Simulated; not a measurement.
According to HSE06 (plane waves, PAW), MgF₂ in the rutile structure (P4_2/mnm) relaxes to a = 4.640 Å, c = 3.055 Å. Mg has 6 nearest neighbours from 1.99 Å (octahedral); F has 3 nearest neighbours from 1.99 Å (trigonal planar).

The Kohn–Sham gap is 9.40 eV (direct). The valence maximum lies at Γ and the conduction minimum at Γ.

An equation-of-state fit gives a bulk modulus of 99.6 GPa. Bader charges are Mg +1.80, F -0.90 e.

Measured, for comparison: gap (eV) 12.40 [temperature not stated; as given in Andrés Aguado, Andrés Ayuela, José M. López et al., Journal of the Physical Society of Japan (1999), arXiv:cond-mat/9901145] against 9.40. The calculation is for a static lattice.

The cell was relaxed with HSE06 under the symmetry of its start. The hybrid was solved on a coarse mesh, the path and, where they were found, the r²SCAN edge points; its band edges are the extreme levels among these.

Potentials: the later of the program's two PAW sets.
